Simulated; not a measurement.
With r²SCAN (plane waves, PAW), TaNO in the monoclinic phase (P2_1/c; Ta on 4e, N on 4e, O on 4e) relaxes to a = 4.971 Å, b = 5.035 Å, c = 5.186 Å, β = 99.6°. Against the elements it lies at -2.16 eV/atom, with no fitted shifts.

It is gapped at this level: 2.34 eV (indirect). The screened hybrid HSE06 puts the gap at 3.14 eV. Gap from r²SCAN with spin–orbit coupling: 2.34 eV. Electrons at the band edge weigh 0.71, 0.95, 1.1 mₑ (principal values). The hole mass is 0.60, 1.6, 6.4 mₑ (principal values).

The bulk modulus is 271 GPa. Bader charges are Ta +2.84, N -1.58, O -1.26 e.

Measured, for comparison: gap (eV) 2.50 [optical gap; temperature not stated; as given in Shiyou Chen, Lin-Wang Wang, Applied Physics Letters (2011), arXiv:1110.5603] against 2.34 (2.34 with spin–orbit coupling); HSE06 3.14. The calculation is for a static lattice.

The first step of the workflow began from a Materials Project structure, measured or hypothetical; the Crystallography Open Database files this formula in space group No. 14, but the cells were not matched. Its standing as an ambient phase is unchecked. Symmetry was held in the r²SCAN relaxation; its stability against distortions is not shown here. No spin polarisation was allowed. The references are the lowest solids computed at this level, not always the standard phases (solids in place of the gases). Spin–orbit coupling is left out wherever it is not named.

Potentials: the later of the program's two PAW sets.
